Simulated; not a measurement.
# SiNCl (singlet): trial inputs and their diagnosis at a displaced geometry (v2)

2 inputs are run for SiNCl (singlet) as typed; the log has to tell whether the result can be used and what must change.

Program: an electronic-structure code, Gaussian basis. Level of theory: the settings change from run to run. These are calculated values, not measurements.

16 further runs of the same task are left out: 6 that didn't finish, 10 set aside as unsound or not needed.

## Step 1: What is computed

The geometry is a PBE0/def2-TZVP stationary point (not a proven minimum) with its atoms shifted at random (size 0.100 Å).

3 atoms, charge 0, spin multiplicity 1.

Atoms are counted from 1 here; the program's logs count them from 0.

Bond lengths: Cl1–Si2 2.005 Å, Si2–N3 1.568 Å. Angles: Cl1–Si2–N3 172.3°.

## Step 2: Attempt 1

in.yaml

```yaml
crystal:
  periodic: [false, false, false]
  atoms:
    - {symbol: Cl, position_ang: [0.084376, 0.005225, 1.853998]}
    - {symbol: Si, position_ang: [-0.080498, 0.013599, -0.143909]}
    - {symbol: N, position_ang: [-0.003878, -0.018825, -1.710089]}
basis:
  gaussian: {orbitals: STO-3G}
correlation: {active_space: {ras: {orbitals: [19, 0, 4], electrons: 38, max_holes: 3, max_particles: 3}, fixed_orbitals: true}}
nroots: 3
output: {forces: true}
```

Started as:

```sh
dft run in.yaml --threads 1 --pin off --events-out ev --progress --plain --max-ram 2393MiB
```

The log of the run:

```text
Error: YAML parse error: error: line 10 column 1: unknown field `nroots`, expected one of crystal, accuracy, basis, kpoints, hamiltonian, magnetization, projection, total_charge, correlation, batch, efield, external_charges, scf, relax, neb, saddle, md, ramp, phonons, dielectric, real_time, elastic, magnetic_configurations, gw, evaluate, workflow, output, checkpoint, execution
  --> <input>:10:1
   |
 8 |   gaussian: {orbitals: STO-3G}
 9 | correlation: {active_space: {ras: {orbitals: [19, 0, 4], electron…
10 | nroots: 3
   | ^ unknown field `nroots`, expected one of crystal, accuracy, basis, kpoints, hamiltonian, magnetization, projection, total_charge, correlation, batch, efield, external_charges, scf, relax, neb, saddle, md, ramp, phonons, dielectric, real_time, elastic, magnetic_configurations, gw, evaluate, workflow, output, checkpoint, execution
11 | output: {forces: true}
   |
```

Run time: 0.03 s. Hardware: 1 thread of Intel Xeon at 2.50GHz, shared host.

Diagnosis: The run was refused. The input holds a key that the program doesn't read here. Fix: remove it or spell it as the reference does.

## Step 3: Attempt 2

in.yaml

```yaml
crystal:
  periodic: [false, false, false]
  atoms:
    - {symbol: Cl, position_ang: [0.084376, 0.005225, 1.853998]}
    - {symbol: Si, position_ang: [-0.080498, 0.013599, -0.143909]}
    - {symbol: N, position_ang: [-0.003878, -0.018825, -1.710089]}
basis:
  gaussian: {orbitals: STO-3G}
correlation: {active_space: {ras: {orbitals: [8, 0, 4], electrons: 13, max_holes: 2, max_particles: 2}, fixed_orbitals: true}}
```

The command is unchanged.

The log of the run:

```text
Functional definition: HF
  name "HF"
  cite "Fock, Z. Phys. 61, 126 (1930) doi:10.1007/BF01340294"
  parent pbe
  exchange = exact_x
  correlation = 0
254 factors; integrals over basis functions are off by at most 3.4e-5 eV
mean field evaluation 1: about -21591.5359 eV, gradient 4.7e1 eV
mean field evaluation 2: about -21591.5541 eV, gradient 4.7e1 eV
mean field evaluation 4: about -21599.7281 eV, gradient 2.6e0 eV
mean field evaluation 8: about -21599.7742 eV, gradient 9.3e-4 eV
mean field evaluation 16: about -21592.8711 eV, gradient 4.0e-3 eV
mean field -21599.77138096 eV, -793.7769573992 hartree, gradient 2.1e-6 eV, S^2 0.000000; 2 other end points of the search recorded, 0 dependent functions left out
reference -21599.77138096 eV, -793.7769573992 hartree; 19, 19 occupied and 4, 4 virtual orbitals, 254 factors
Error: 13 electrons in 12 orbitals form no window around the highest filled level of the reference
```

It took 0.39 s on 1 thread of Intel Xeon at 2.50GHz, shared host.

What is wrong: The run stopped with an error. The electron count of the restricted space is wrong. Fix: count the correlated electrons again.

## Step 4: How the runs ended

```tsv
attempt	level	ended	cause	time
1	CISDT/STO-3G	refused	the input holds a key that the program doesn't read here	0.03 s
2	CISD/STO-3G	stopped by an error	the electron count of the restricted space is wrong	0.39 s
```

1 refused, 1 stopped by an error.
